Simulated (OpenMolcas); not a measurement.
# C2H4F2 (1,1-difluoroethane) at M06-L/cc-pVTZ (RICD fitting)

What is the vertical electron affinity of C2H4F2 (1,1-difluoroethane) at M06-L/cc-pVTZ (RICD fitting)? 

The results are computed with OpenMolcas 26.06.

2 further runs of the same task are left out: 1 that didn't finish, 1 set aside as unsound or not needed.

**What was measured.**

From NIST CCCBDB, for the gas: dipole moment 2.27 D.

The runs below are set against these values where they give the same quantity.

## Step 1: The system as given

The species is C2H4F2 (8 atoms), meant as a singlet with charge 0. As SMILES, `CC(F)F`. The coordinates come from a PBE0-D4/def2-TZVP relaxation.

Bond lengths: C1–C2 1.497 Å, C2–F3 1.361 Å, C2–F4 1.361 Å, C1–H5 1.091 Å, C1–H6 1.091 Å, C1–H7 1.090 Å, C2–H8 1.095 Å. Some angles: C1–C2–F3 110.3°, C1–C2–F4 110.3°, F3–C2–F4 107.0°, C1–C2–H8 114.0°, F3–C2–H8 107.5°, F4–C2–H8 107.5°, C2–C1–H5 109.4°, C2–C1–H6 109.9°, C2–C1–H7 109.9°, H5–C1–H6 109.3°.

## Step 2: Energy and gradient at M06-L/cc-pVTZ (RICD fitting)

Input file job.inp:

```
* C2H4F2 Kohn-Sham DFT
&GATEWAY
BasLib
$CurrDir
Coord
8
angstrom
C        0.003300       0.777600       0.023300
C       -0.052000      -0.718200      -0.008200
F        0.925500      -1.243400       0.779100
F        0.168200      -1.172100      -1.271900
H        0.981400       1.111900      -0.325400
H       -0.157200       1.132800       1.041800
H       -0.771000       1.190600      -0.624000
H       -1.006100      -1.136400       0.329500
Basis
cc-pVTZ
Group
NoSym
RICD
&SEWARD
&SCF
KSDFT
M06L
PrOrbitals
1 1
&ALASKA
```

The basis set cc-pVTZ is read from a file made from the Basis Set Exchange's data (not shown).

Command:

```bash
$ export MOLCAS_MEM=1860
$ pymolcas job.inp > job.log
```

Output:

```text
--- Start Module: gateway ---
[...]
--- Stop Module: gateway /rc=_RC_ALL_IS_WELL_ ---
[...]
      Basis functions          176
[...]
--- Start Module: scf ---
[...]
       Convergence after  12 Iterations
[...]
::    Total KS-DFT energy                            -278.3636171027
[...]
      Total spin, S                                     0.0000000000
[...]
      Total electronic charge=   34.000000
      Total            charge=   -0.000000
[...]
      Dipole Moment (debye):
      Origin of the operator (angstrom)=    0.2913   -0.6491   -0.1326
                   X= -1.2959E+00               Y=  1.5369E+00               Z=  5.3239E-01           Total=  2.0797E+00
      Quadrupole Moment (debye*angstrom):
[...]
--- Stop Module: scf /rc=_RC_ALL_IS_WELL_ ---
[...]
--- Start Module: alaska ---
[...]
 *              Molecular gradients               *
 **************************************************
  Irreducible representation: a
 ------------------------------------------------------------------------------------------
                              X                       Y                       Z
 ------------------------------------------------------------------------------------------
  C1                4.18706516837064E-04   -4.13725894730987E-04   -2.28392801283506E-04
  C2                1.64091955049717E-03   -1.59437627045511E-03   -6.09233076687143E-04
  F3               -1.16329863434927E-03    5.40241453198753E-04   -4.35368703660899E-04
  F4               -5.90958861800939E-04    4.78678806794974E-04    1.07895792226032E-03
  H5                2.68113363392697E-03    4.26711011730418E-04   -9.61647058652204E-04
  H6               -5.87790089649154E-04    2.77307873342014E-04    2.99403985413393E-03
  H7               -2.35317565385662E-03    4.31830956495904E-04   -1.84799275888858E-03
  H8               -4.55364616618326E-05   -1.46667936218314E-04    9.63662256969755E-06
[...]
--- Stop Module: alaska /rc=_RC_ALL_IS_WELL_ ---
[...]
```

It took 38 s on 1 thread of Arm Neoverse V1, shared host; peak memory 0.26 GiB.

## Step 3: The doublet anion

Input file job.input:

```
* C2H4F2 Kohn-Sham DFT

&GATEWAY
 BASLIB=$CurrDir
 COORD
 8
 angstrom
 C        0.003300       0.777600       0.023300
 C       -0.052000      -0.718200      -0.008200
 F        0.925500      -1.243400       0.779100
 F        0.168200      -1.172100      -1.271900
 H        0.981400       1.111900      -0.325400
 H       -0.157200       1.132800       1.041800
 H       -0.771000       1.190600      -0.624000
 H       -1.006100      -1.136400       0.329500
 BASIS=cc-pVTZ
 GROUP=NoSym
 RICD

&SEWARD

&SCF
 UHF
 CHARGE=-1
 SPIN=2
 KSDFT=M06L
 PRORBITALS=1 1

&ALASKA
```

The basis set cc-pVTZ is read from a file made from the Basis Set Exchange's data (not shown).

Command:

```bash
$ export MOLCAS_MEM=1860
$ pymolcas job.input > job.log
```

Output:

```text
--- Start Module: gateway ---
[...]
--- Stop Module: gateway /rc=_RC_ALL_IS_WELL_ ---
[...]
      Basis functions          176
[...]
--- Start Module: scf ---
[...]
       Convergence after  20 Iterations
[...]
::    Total KS-DFT energy                            -278.2458985562
[...]
      Total spin, S                                     0.5004634776
[...]
      Total electronic charge=   35.000000
      Total            charge=   -1.000000
[...]
      Dipole Moment (debye):
      Origin of the operator (angstrom)=    0.2913   -0.6491   -0.1326
                   X=  3.1621E+00               Y= -3.4068E+00               Z= -1.2866E+00           Total=  4.8229E+00
      Center of Charge (angstrom)
[...]
--- Stop Module: scf /rc=_RC_ALL_IS_WELL_ ---
[...]
--- Start Module: alaska ---
[...]
 *              Molecular gradients               *
 **************************************************
  Irreducible representation: a
 ------------------------------------------------------------------------------------------
                              X                       Y                       Z
 ------------------------------------------------------------------------------------------
  C1               -6.10539079942063E-03    2.61241099933489E-02    3.10417966036347E-03
  C2                3.06242746123147E-02   -5.26634333540361E-02   -1.30769753636111E-02
  F3               -7.70260165467551E-02    4.46907425391601E-02   -6.00067660140038E-02
  F4               -1.85989035962631E-02    3.91796234679047E-02    9.81793926558634E-02
  H5               -6.11942271644010E-02   -2.41572927667186E-02    2.17173080968239E-02
  H6                1.40926405476129E-02   -2.48575026909881E-02   -7.01060085024243E-02
  H7                5.56347028524860E-02   -2.87861074606219E-02    4.25804253337658E-02
  H8                6.25729200942351E-02    2.04698602721800E-02   -2.23915558667241E-02
[...]
--- Stop Module: alaska /rc=_RC_ALL_IS_WELL_ ---
[...]
```

Wall time 99 s (1 thread of Arm Neoverse V1, shared host); peak memory 0.27 GiB.

## Step 4: What came out

Level: M06-L/cc-pVTZ (RICD fitting).

| quantity | value |
| --- | --- |
| singlet C2H4F2: total energy | -278.36362 Eh |
| singlet C2H4F2: dipole moment | 2.08 D |
| singlet C2H4F2: HOMO energy | -8.14 eV |
| singlet C2H4F2: LUMO energy | 1.48 eV |
| singlet C2H4F2: HOMO–LUMO gap | 9.61 eV |
| singlet C2H4F2: largest force on an atom | 0.158 eV/Å |
| doublet anion: total energy | -278.24590 Eh |
| doublet anion: HOMO energy (highest over α and β) | 5.00 eV |
| doublet anion: ⟨S²⟩ | 0.751 |
| vertical electron affinity (to the doublet anion) | -3.203 eV |

What this shows: This program's gradients are faulty for this kind of reference, so any forces in the log (doublet anion) can't be trusted; the energy can. The anion lies 3.20 eV (309 kJ/mol) above the neutral: the electron isn't bound at this level, and such a value depends on the basis. Without diffuse functions anions come out too high. Mulliken charges (singlet C2H4F2) run from -0.33 on C1 to +0.41 on C2. At M06-L/cc-pVTZ: Experiment gives 2.27 D for the dipole moment (NIST CCCBDB), so the computed value is 0.19 D (8 %) too low. Mulliken charges (doublet anion) run from -0.53 on H8 to +0.75 on C2; they depend strongly on the basis. The HOMO (doublet anion) lies at positive energy, 5.00 eV, as semi-local functionals often give for anions; only total energies tell whether the electron is bound.
